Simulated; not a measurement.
Results of r²SCAN+SOC (plane waves, PAW) for fcc Pt.

Run with plane-wave cutoff 560 eV, 24×24×24 k mesh, Fermi–Dirac smearing 0.05 eV, PAW data made under PBE.

Computed points:

```tsv
V (Å³/atom)	E − E_lowest (meV/atom)	P (GPa)
14.395	52.36	19.56
14.701	22.18	12.17
15.008	5.26	5.67
15.314	0.00	-0.05
15.620	5.00	-5.08
15.926	19.01	-9.49
16.233	40.93	-13.35
```

Question: Estimate the bulk modulus from the pressures at 15.008 and 15.620 Å³/atom, and compare it with a fit to all energies.

Answer: B = −V dP/dV. Between V = 15.008 and 15.620 Å³/atom, dP/dV = (-5.08 − (5.67))/(15.620 − 15.008) = -17.6 GPa per Å³/atom; at the midpoint 15.314 Å³/atom this gives B ≈ 269 GPa. The third-order Birch–Murnaghan fit gives V0 = 15.311 Å³/atom, B0 = 268 GPa, B′ = 5.5, which lies within 1 % of that estimate.

Measured, for comparison: bulk modulus 289 GPa (corrected for temperature and zero-point phonon effects; as tabulated in Levämäki et al. (2014), arXiv:1402.3671); equilibrium volume per atom 14.98 Å³/atom (static lattice: zero-point anharmonic expansion removed; as tabulated in Mejia-Rodriguez and Trickey (2018), arXiv:1807.09216). Computed less measured: bulk modulus -7 %, equilibrium volume per atom +2.2 %.

Computed values are for the static lattice.

The program is a code for electronic structure.
